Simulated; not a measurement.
According to the unnamed program at the PBEsol level (PAW), Si2N2O in the orthorhombic phase (Cmc2_1; Si on 8b, N on 8b, O on 4a) relaxes to a = 8.921 Å, b = 5.517 Å, c = 4.865 Å. Si has 4 nearest neighbours from 1.63 Å (tetrahedral); N has 3 nearest neighbours from 1.73 Å (trigonal planar); O has 2 nearest neighbours from 1.63 Å (bent). Its formation energy from the elements is -1.71 eV/atom, with no fitted shifts.

The Kohn–Sham gap is 4.94 eV (direct). The valence maximum lies at Γ and the conduction minimum at Γ. The screened hybrid HSE06 puts the gap at 6.54 eV. The electron mass is 0.43, 0.46, 0.49 mₑ (principal values). The hole mass is 1.7, 2.6, 3.4 mₑ (principal values).

The elastic constants imply a Debye temperature near 829 K. Born charges are Si +3.34, N -2.34, O -1.99 e.

Measured, for comparison: gap (eV) 5.40 [optical gap; temperature not stated; as given in arXiv:2009.06932] against 4.94; HSE06 6.54; ΔH_f (eV/atom) -1.96 [room temperature; 298 K; as given in McBride, Gordon, Reno, NASA TM-4513 (1993)] against -1.71. The calculation is for a static lattice.

The first step of the workflow began from a Materials Project structure, measured or hypothetical; the Crystallography Open Database files this formula in space group No. 36, but the cells were not matched. Whether it is the stable phase at ambient conditions was not checked. Symmetry was held in the PBEsol relaxation; whether a distortion lowers the energy is not shown. The references are the lowest solids computed at this level, not always the standard phases (solids in place of the gases).

Potentials: the earlier of the program's two PAW sets. The files were generated under PBE; for other functionals the program regenerates the frozen cores, and for LDA and PBEsol the local potential too.
